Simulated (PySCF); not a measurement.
PySCF input (TPSSh/def2-TZVPD):

```python
from pyscf import gto, scf, dft

mol = gto.M(
    atom='''
    O    -0.00000000   -0.00000000   -0.10780208
    H     0.00000000    0.00000000    0.86241660
    ''',
    basis='def2-tzvpd',
    charge=-1,
    spin=0,
    verbose=4,
)

mf = dft.RKS(mol, xc='tpssh').density_fit(auxbasis='def2-universal-jkfit')
mf.grids.level = 3
mf.conv_tol = 1e-9
mf.max_cycle = 100
mf.max_memory = 1500
mf.kernel()
if not mf.converged:
    mf = mf.newton()
    mf.kernel(mf.make_rdm1())
mf.analyze()
```

Output:

```
PySCF version 2.14.0

[INPUT] verbose = 4
[INPUT] num. atoms = 2
[INPUT] num. electrons = 10
[INPUT] charge = -1
[INPUT] spin (= nelec alpha-beta = 2S) = 0
[INPUT] symmetry False subgroup None
[INPUT] Mole.unit = angstrom
[INPUT] Symbol           X                Y                Z      unit          X                Y                Z       unit  Magmom
[INPUT]  1 O      0.000000000000   0.000000000000  -0.107802080000 AA    0.000000000000   0.000000000000  -0.203716406858 Bohr   0.0
[INPUT]  2 H      0.000000000000   0.000000000000   0.862416600000 AA    0.000000000000   0.000000000000   1.629731179279 Bohr   0.0

nuclear repulsion = 4.36336444002501
number of shells = 19
number of NR pGTOs = 66
number of NR cGTOs = 49
basis = def2-tzvpd
ecp = {}

******** <class 'pyscf.df.df_jk.DFRKS'> ********
method = DFRKS
initial guess = minao
damping factor = 0
level_shift factor = 0
DIIS = <class 'pyscf.scf.diis.CDIIS'>
diis_start_cycle = 1
diis_space = 8
diis_damp = 0
SCF conv_tol = 1e-09
SCF conv_tol_grad = None
SCF max_cycles = 100
direct_scf = False
XC library pyscf.dft.libxc version 7.1.2
    S. Lehtola, C. Steigemann, M. J. T. Oliveira, and M. A. L. Marques,  SoftwareX 7, 1–5 (2018)
XC functionals = tpssh
    V. N. Staroverov, G. E. Scuseria, J. Tao, and J. P. Perdew,  J. Chem. Phys. 119, 12129 (2003)
radial grids:
    Treutler-Ahlrichs [JCP 102, 346 (1995); DOI:10.1063/1.469408] (M4) radial grids

becke partition: Becke, JCP 88, 2547 (1988); DOI:10.1063/1.454033
pruning grids: <function nwchem_prune>
grids dens level: 3
symmetrized grids: False
atomic radii adjust function: <function treutler_atomic_radii_adjust>
small_rho_cutoff = 0
Set gradient conv threshold to 3.16228e-05
Initial guess from minao.
tot grids = 23896
******** <class 'pyscf.df.df.DF'> ********
auxbasis = def2-universal-jkfit
init E= -75.6682665838072
  HOMO = -0.380840608252065  LUMO = -0.00371460381968802  gap/eV = 10.26212
cycle= 1 E= -75.5666256984834  delta_E= 0.102  |g|= 1.09  |ddm|= 0.764

WARN: HOMO 0.256011509759034 == LUMO 0.256011509759061

cycle= 2 E= -71.5520699259994  delta_E= 4.01  |g|= 2.97  |ddm|= 78.1
  HOMO = -0.0672529778330481  LUMO = 0.177488085175348  gap/eV = 6.65974
cycle= 3 E= -75.7706420667237  delta_E= -4.22  |g|= 0.447  |ddm|= 78.1
  HOMO = 0.0716130074043774  LUMO = 0.21014668940898  gap/eV = 3.76969
cycle= 4 E= -75.8257456171859  delta_E= -0.0551  |g|= 0.0618  |ddm|= 0.383
  HOMO = 0.0616008129422219  LUMO = 0.205806159373971  gap/eV = 3.92403
cycle= 5 E= -75.8264270016415  delta_E= -0.000681  |g|= 0.0233  |ddm|= 0.0478
  HOMO = 0.0601149588278814  LUMO = 0.206744554864677  gap/eV = 3.98999
cycle= 6 E= -75.8265388308471  delta_E= -0.000112  |g|= 0.0059  |ddm|= 0.012
  HOMO = 0.0594696957218738  LUMO = 0.2065859946579  gap/eV = 4.00324
cycle= 7 E= -75.8265456122584  delta_E= -6.78e-06  |g|= 0.00141  |ddm|= 0.0028
  HOMO = 0.0592750051791615  LUMO = 0.206540967363978  gap/eV = 4.00731
cycle= 8 E= -75.8265460209178  delta_E= -4.09e-07  |g|= 6.18e-05  |ddm|= 0.000845
  HOMO = 0.0592806378697588  LUMO = 0.206539326575879  gap/eV = 4.00711
cycle= 9 E= -75.8265460217502  delta_E= -8.32e-10  |g|= 4.23e-06  |ddm|= 4.49e-05
  HOMO = 0.0592827374278165  LUMO = 0.206539728248373  gap/eV = 4.00707
Extra cycle  E= -75.8265460217264  delta_E= 2.38e-11  |g|= 1.18e-05  |ddm|= 9.68e-06
converged SCF energy = -75.8265460217264
**** SCF Summaries ****
Total Energy =                         -75.826546021726415
Nuclear Repulsion Energy =               4.363364440025006
One-electron Energy =                 -116.265236828928550
Two-electron Energy =                   36.075326367177119
Two-electron Coulomb Energy =           45.187829309879817
DFT Exchange-Correlation Energy =       -9.112502942702696
HOMO-LUMO gap [eV] =                     4.007066821361759
**** MO energy ****
MO #1   energy= -18.7019995053634  occ= 2
MO #2   energy= -0.575233320341894 occ= 2
MO #3   energy= -0.0786796593900974 occ= 2
MO #4   energy= 0.0592827318741794 occ= 2
MO #5   energy= 0.0592827374278165 occ= 2
MO #6   energy= 0.206539728248373  occ= 0
MO #7   energy= 0.259724788371816  occ= 0
MO #8   energy= 0.259724808516416  occ= 0
MO #9   energy= 0.264495963315297  occ= 0
MO #10  energy= 0.381599226429241  occ= 0
MO #11  energy= 0.409657381099504  occ= 0
MO #12  energy= 0.409657390411365  occ= 0
MO #13  energy= 0.479817949439273  occ= 0
MO #14  energy= 0.61846803923096   occ= 0
MO #15  energy= 0.618468039860669  occ= 0
MO #16  energy= 0.666562313149569  occ= 0
MO #17  energy= 0.723628707240687  occ= 0
MO #18  energy= 0.723628718150411  occ= 0
MO #19  energy= 0.916179804318712  occ= 0
MO #20  energy= 0.916358128689396  occ= 0
MO #21  energy= 0.916358131867416  occ= 0
MO #22  energy= 0.93742367998907   occ= 0
MO #23  energy= 1.20419692105336   occ= 0
MO #24  energy= 1.85688280015637   occ= 0
MO #25  energy= 1.8568828042361    occ= 0
MO #26  energy= 2.03161687288714   occ= 0
MO #27  energy= 2.03342409467394   occ= 0
MO #28  energy= 2.03342415017835   occ= 0
MO #29  energy= 2.43571333711347   occ= 0
MO #30  energy= 2.43571333969549   occ= 0
MO #31  energy= 2.7521146601317    occ= 0
MO #32  energy= 3.03448066724424   occ= 0
MO #33  energy= 3.06619667023374   occ= 0
MO #34  energy= 3.0661966772611    occ= 0
MO #35  energy= 3.34877509648066   occ= 0
MO #36  energy= 4.15869565021361   occ= 0
MO #37  energy= 5.51419250649341   occ= 0
MO #38  energy= 5.51419257490925   occ= 0
MO #39  energy= 5.54977376209186   occ= 0
MO #40  energy= 5.54977376209241   occ= 0
MO #41  energy= 5.82210679596759   occ= 0
MO #42  energy= 5.82210681760174   occ= 0
MO #43  energy= 6.54432110886913   occ= 0
MO #44  energy= 6.72415085403479   occ= 0
MO #45  energy= 6.72415633425088   occ= 0
MO #46  energy= 6.8342591412272    occ= 0
MO #47  energy= 6.83425915973913   occ= 0
MO #48  energy= 7.38261094211948   occ= 0
MO #49  energy= 43.8748607086045   occ= 0
 ** Mulliken pop on meta-lowdin orthogonal AOs  **
 ** Mulliken pop  **
pop of  0 O 1s            1.99997
pop of  0 O 2s            1.81405
pop of  0 O 3s            0.01075
pop of  0 O 4s            0.00121
pop of  0 O 5s            0.00013
pop of  0 O 6s            0.00001
pop of  0 O 2px           1.91304
pop of  0 O 2py           1.91304
pop of  0 O 2pz           1.41817
pop of  0 O 3px           0.05003
pop of  0 O 3py           0.05003
pop of  0 O 3pz           0.00308
pop of  0 O 4px           0.00861
pop of  0 O 4py           0.00861
pop of  0 O 4pz           0.00091
pop of  0 O 5px           0.00089
pop of  0 O 5py           0.00089
pop of  0 O 5pz           0.00008
pop of  0 O 3dxy          0.00000
pop of  0 O 3dyz          0.00174
pop of  0 O 3dz^2         0.00480
pop of  0 O 3dxz          0.00174
pop of  0 O 3dx2-y2       0.00000
pop of  0 O 4dxy          0.00000
pop of  0 O 4dyz          0.00038
pop of  0 O 4dz^2         0.00042
pop of  0 O 4dxz          0.00038
pop of  0 O 4dx2-y2       0.00000
pop of  0 O 5dxy          0.00000
pop of  0 O 5dyz          0.00003
pop of  0 O 5dz^2         0.00022
pop of  0 O 5dxz          0.00003
pop of  0 O 5dx2-y2       0.00000
pop of  0 O 4f-3          0.00000
pop of  0 O 4f-2          0.00000
pop of  0 O 4f-1          0.00011
pop of  0 O 4f+0          0.00045
pop of  0 O 4f+1          0.00011
pop of  0 O 4f+2          0.00000
pop of  0 O 4f+3          0.00000
pop of  1 H 1s            0.72905
pop of  1 H 2s            0.00725
pop of  1 H 3s            0.00410
pop of  1 H 2px           0.01478
pop of  1 H 2py           0.01478
pop of  1 H 2pz           0.00189
pop of  1 H 3px           0.01038
pop of  1 H 3py           0.01038
pop of  1 H 3pz           0.00346
 ** Mulliken atomic charges  **
charge of    0O =     -1.20392
charge of    1H =      0.20392

WARN: System has nonzero charge -1; the dipole moment is origin-dependent.
Location of origin: [0. 0. 0.]

Dipole moment(X, Y, Z, Debye):  0.00000,  0.00000,  1.34712
```
